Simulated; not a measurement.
**Property card for Na**

Na:
```
CELL_PARAMETERS angstrom
     -2.08566     2.08566     2.08566
      2.08566    -2.08566     2.08566
      2.08566     2.08566    -2.08566
ATOMIC_POSITIONS crystal
  Na 0.00000 0.00000 0.00000
```

Space group Im-3m (No. 229), bcc (W type); conventional cell a = b = c = 4.1713 Å, α = β = γ = 90.00°.

Method: plane-wave PAW PBEsol. Geometry: relaxed at this level of theory. Other levels are named where they apply.

**Cell and energy**

Volume per atom: 36.29 Å³
Density: 1.05 g/cm³

**Electronic structure**

- Electronic character = metallic (no gap)
- Density of states at the Fermi level = 0.47 states/eV per atom (mean over ±0.08 eV)

**Mechanics**

- Bulk modulus (Birch–Murnaghan fit): 7.9 GPa
- Pressure derivative B′: 3.7
- Elastic constants (relaxed ions, GPa): C11 = 8.8, C12 = 7.4, C44 = 6.4
- Mechanical stability: stable (all eigenvalues of C positive)
- Hill bulk and shear moduli: 7.9 and 2.8 GPa
- Young's modulus: 7.6 GPa
- Poisson's ratio: 0.34
- Debye temperature from the elastic constants: 165 K

Measured values beside these (the calculation is for a static lattice, so differences also hold thermal and zero-point effects unless the basis says static lattice):

```tsv
quantity	measured	PBEsol	basis and source
a (Å)	4.214	4.171	static lattice; 0 K; static lattice: zero-point anharmonic expansion removed; as given in Daniel Mejia-Rodriguez, S. B. Trickey, Physical review. B. (2018), arXiv:1807.09216
B₀ (GPa)	7.9	7.9	static lattice; 0 K; 0 K value with the zero-point phonon effect removed; as given in Daniel Mejia-Rodriguez, S. B. Trickey, Physical review. B. (2018), arXiv:1807.09216
C11 (GPa)	8.2	8.8	temperature not stated; as given in arXiv:1601.06701
C12 (GPa)	6.7	7.4	temperature not stated; as given in arXiv:1601.06701
C44 (GPa)	5.5	6.4	temperature not stated; as given in arXiv:1601.06701
```

The PBEsol relaxation kept the symmetry of its start. As this level gives no gap, shear constants depend on the k-mesh and smearing (Fermi–Dirac, 0.1 eV here).

Potentials: the earlier of the program's two PAW sets. The files were generated under PBE; for other functionals the program regenerates the frozen cores, and for LDA and PBEsol the local potential too.
